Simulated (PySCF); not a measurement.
CH$_{2}$F$_{2}$, triplet, at the geometry of the source list (a higher spin typed on purpose: for a closed-shell molecule this is an excited state); PBE/6-31+G*, IEF-PCM(dichloromethane) (PySCF).

Here is a job for PySCF.
```python
from pyscf import gto, scf, dft, solvent

mol = gto.M(
    atom='''
F    -1.06190000   -0.75210000   -0.03080000
C    -0.00280000    0.07300000    0.00700000
F     1.11210000   -0.67040000   -0.10770000
H     0.01150000    0.58700000    0.97830000
H    -0.05900000    0.76250000   -0.84670000
''',
    basis='6-31+g*',
    spin=2,
    verbose=4,
)

mf = dft.UKS(mol)
mf.xc = 'pbe'
mf = mf.PCM()
mf.with_solvent.method = 'IEF-PCM'
mf.with_solvent.eps = 8.93
mf.with_solvent.r_probe = 0.5
mf.kernel()
mf.analyze()
```

**Question.** What does PySCF print? Leave out banner, timings and long lists.

**Answer.** 
```
PySCF version 2.14.0

[INPUT] verbose = 4
[INPUT] num. atoms = 5
[INPUT] num. electrons = 26
[INPUT] charge = 0
[INPUT] spin (= nelec alpha-beta = 2S) = 2
[INPUT] symmetry False subgroup None
[INPUT] Mole.unit = angstrom
[INPUT] Symbol           X                Y                Z      unit          X                Y                Z       unit  Magmom
[...]
nuclear repulsion = 77.8437002914935
number of shells = 28
number of NR pGTOs = 101
number of NR cGTOs = 58
basis = 6-31+g*
ecp = {}

******** <class 'pyscf.solvent._attach_solvent.PCMUKS'> ********
method = PCMUKS
initial guess = minao
damping factor = 0
level_shift factor = 0
DIIS = <class 'pyscf.scf.diis.CDIIS'>
diis_start_cycle = 1
diis_space = 8
diis_damp = 0
SCF conv_tol = 1e-09
SCF conv_tol_grad = None
SCF max_cycles = 50
direct_scf = True
direct_scf_tol = 1e-13
number electrons alpha = 14  beta = 12
XC library pyscf.dft.libxc version 7.1.2
    S. Lehtola, C. Steigemann, M. J. T. Oliveira, and M. A. L. Marques,  SoftwareX 7, 1–5 (2018)
XC functionals = pbe
    J. P. Perdew, K. Burke, and M. Ernzerhof,  Phys. Rev. Lett. 77, 3865 (1996)
    J. P. Perdew, K. Burke, and M. Ernzerhof,  Phys. Rev. Lett. 78, 1396 (1997)
    J. P. Perdew, K. Burke, and M. Ernzerhof,  Phys. Rev. Lett. 77, 3865 (1996)
    J. P. Perdew, K. Burke, and M. Ernzerhof,  Phys. Rev. Lett. 78, 1396 (1997)
radial grids:
    Treutler-Ahlrichs [JCP 102, 346 (1995); DOI:10.1063/1.469408] (M4) radial grids

becke partition: Becke, JCP 88, 2547 (1988); DOI:10.1063/1.454033
pruning grids: <function nwchem_prune>
grids dens level: 3
symmetrized grids: False
atomic radii adjust function: <function treutler_atomic_radii_adjust>
small_rho_cutoff = 0
******** <class 'pyscf.solvent.pcm.PCM'> (In testing) ********

WARN: PCM is an experimental feature. It is still in testing.
Features and APIs may be changed in the future.

lebedev_order = 29 (302 grids per sphere)
eps = 8.93
frozen = False
Set gradient conv threshold to 3.16228e-05
tot grids = 62264
PCM E_diel = -8.40070345765245e-06
Solvent Energy = -8.40070345765245e-06
init E= -238.999008527541

PCM E_diel = -0.00577901261770058
Solvent Energy = -0.00577901261770058
cycle= 1 E= -238.398369485423  delta_E= 0.601  |g|= 0.312  |ddm|= 4.77

PCM E_diel = -0.00132467215251632
Solvent Energy = -0.00132467215251632
cycle= 2 E= -238.228707325785  delta_E= 0.17  |g|= 0.736  |ddm|= 2.78

PCM E_diel = -0.0022743125896494
Solvent Energy = -0.0022743125896494
cycle= 3 E= -238.442314920065  delta_E= -0.214  |g|= 0.0613  |ddm|= 1.62

PCM E_diel = -0.00164961130466708
Solvent Energy = -0.00164961130466708
cycle= 4 E= -238.442983578159  delta_E= -0.000669  |g|= 0.0475  |ddm|= 0.372

PCM E_diel = -0.00185605501956898
Solvent Energy = -0.00185605501956898
cycle= 5 E= -238.442874765569  delta_E= 0.000109  |g|= 0.0508  |ddm|= 0.108

PCM E_diel = -0.0018593408687521
Solvent Energy = -0.0018593408687521
cycle= 6 E= -238.443894531052  delta_E= -0.00102  |g|= 0.00331  |ddm|= 0.051

PCM E_diel = -0.00182279877593958
Solvent Energy = -0.00182279877593958
cycle= 7 E= -238.443904099014  delta_E= -9.57e-06  |g|= 0.000639  |ddm|= 0.0458

PCM E_diel = -0.0017932149815003
Solvent Energy = -0.0017932149815003
cycle= 8 E= -238.443913806927  delta_E= -9.71e-06  |g|= 0.000792  |ddm|= 0.0678

PCM E_diel = -0.00180456200591805
Solvent Energy = -0.00180456200591805
cycle= 9 E= -238.443903307948  delta_E= 1.05e-05  |g|= 0.000602  |ddm|= 0.0759

PCM E_diel = -0.00181422903133623
Solvent Energy = -0.00181422903133623
cycle= 10 E= -238.443897195446  delta_E= 6.11e-06  |g|= 0.000227  |ddm|= 0.108

PCM E_diel = -0.00176351484213579
Solvent Energy = -0.00176351484213579
cycle= 11 E= -238.443898090466  delta_E= -8.95e-07  |g|= 0.000305  |ddm|= 0.0246

PCM E_diel = -0.00172375327435053
Solvent Energy = -0.00172375327435053
cycle= 12 E= -238.443898949295  delta_E= -8.59e-07  |g|= 0.000273  |ddm|= 0.0174

PCM E_diel = -0.00182207620638613
Solvent Energy = -0.00182207620638613
[...]
cycle= 48 E= -238.443963388002  delta_E= -1.04e-05  |g|= 0.00238  |ddm|= 0.0742

PCM E_diel = -0.00120309543527403
Solvent Energy = -0.00120309543527403
cycle= 49 E= -238.443911854137  delta_E= 5.15e-05  |g|= 0.000576  |ddm|= 0.473

PCM E_diel = -0.000941691720970545
Solvent Energy = -0.000941691720970545
cycle= 50 E= -238.443924128744  delta_E= -1.23e-05  |g|= 0.000949  |ddm|= 0.149
SCF not converged.
SCF energy = -238.443924128744 after 50 cycles  <S^2> = 2.0010533  2S+1 = 3.0007021
**** SCF Summaries ****
Total Energy =                        -238.443924128744356
Nuclear Repulsion Energy =              77.843700291493519
One-electron Energy =                 -482.048612872651120
Two-electron Energy =                  165.761930144134197
Two-electron Coulomb Energy =          192.333422405889621
DFT Exchange-Correlation Energy =      -26.571492261755431
**** MO energy ****
                             alpha | beta                alpha | beta
[...]
To work with the spin densities directly, `use mulliken_meta_spin()` only printing them here.

 ** Mulliken spin pop alpha/beta on meta-lowdin orthogonal AOs **
 ** Mulliken Spin Density (per AO)  **
spin_pop of  0 F 1s       -0.00000
spin_pop of  0 F 2s        0.00559
spin_pop of  0 F 3s        0.00139
spin_pop of  0 F 4s        0.02355
spin_pop of  0 F 2px       0.00663
spin_pop of  0 F 2py       0.00148
spin_pop of  0 F 2pz       0.26551
spin_pop of  0 F 3px       0.00157
spin_pop of  0 F 3py       0.00015
spin_pop of  0 F 3pz       0.00100
spin_pop of  0 F 4px      -0.00001
spin_pop of  0 F 4py       0.00004
spin_pop of  0 F 4pz      -0.00010
spin_pop of  0 F 3dxy      0.00013
spin_pop of  0 F 3dyz     -0.00003
spin_pop of  0 F 3dz^2     0.00045
spin_pop of  0 F 3dxz      0.00008
spin_pop of  0 F 3dx2-y2   -0.00002
spin_pop of  1 C 1s        0.00000
spin_pop of  1 C 2s        0.00426
spin_pop of  1 C 3s        0.12690
spin_pop of  1 C 4s        0.32546
spin_pop of  1 C 2px       0.00012
spin_pop of  1 C 2py       0.14758
spin_pop of  1 C 2pz       0.17275
spin_pop of  1 C 3px      -0.00001
spin_pop of  1 C 3py       0.00961
spin_pop of  1 C 3pz       0.00278
spin_pop of  1 C 4px      -0.00001
spin_pop of  1 C 4py       0.00206
spin_pop of  1 C 4pz      -0.00002
spin_pop of  1 C 3dxy     -0.00020
spin_pop of  1 C 3dyz      0.00227
spin_pop of  1 C 3dz^2     0.00021
spin_pop of  1 C 3dxz     -0.00024
spin_pop of  1 C 3dx2-y2    0.00034
spin_pop of  2 F 1s       -0.00000
spin_pop of  2 F 2s        0.00563
spin_pop of  2 F 3s        0.00138
spin_pop of  2 F 4s        0.02361
spin_pop of  2 F 2px       0.00629
spin_pop of  2 F 2py       0.00189
spin_pop of  2 F 2pz       0.26588
spin_pop of  2 F 3px       0.00153
spin_pop of  2 F 3py       0.00019
spin_pop of  2 F 3pz       0.00100
spin_pop of  2 F 4px      -0.00000
spin_pop of  2 F 4py       0.00002
spin_pop of  2 F 4pz      -0.00010
spin_pop of  2 F 3dxy      0.00013
spin_pop of  2 F 3dyz     -0.00002
spin_pop of  2 F 3dz^2     0.00044
spin_pop of  2 F 3dxz      0.00008
spin_pop of  2 F 3dx2-y2   -0.00003
spin_pop of  3 H 1s        0.24739
spin_pop of  3 H 2s        0.04771
spin_pop of  4 H 1s        0.24765
spin_pop of  4 H 2s        0.04802
 ** Mulliken Spin Density (per atom)  **
spin density of  0 F =      0.30741
spin density of  1 C =      0.79387
spin density of  2 F =      0.30794
spin density of  3 H =      0.29511
spin density of  4 H =      0.29567
 ** Mulliken pop alpha/beta on meta-lowdin orthogonal AOs **
 ** Mulliken pop       alpha | beta **
In total            14.00000 | 12.00000
 ** Mulliken atomic charges   ( Nelec_alpha | Nelec_beta ) **
charge of  0F =     -0.07355  (     4.69048      4.38307 )
charge of  1C =     -0.12959  (     3.46173      2.66786 )
charge of  2F =     -0.07450  (     4.69122      4.38328 )
charge of  3H =      0.13914  (     0.57798      0.28287 )
charge of  4H =      0.13850  (     0.57859      0.28292 )
Dipole moment(X, Y, Z, Debye): -0.03977,  0.85577,  0.11208
```

Convergence was not reached.
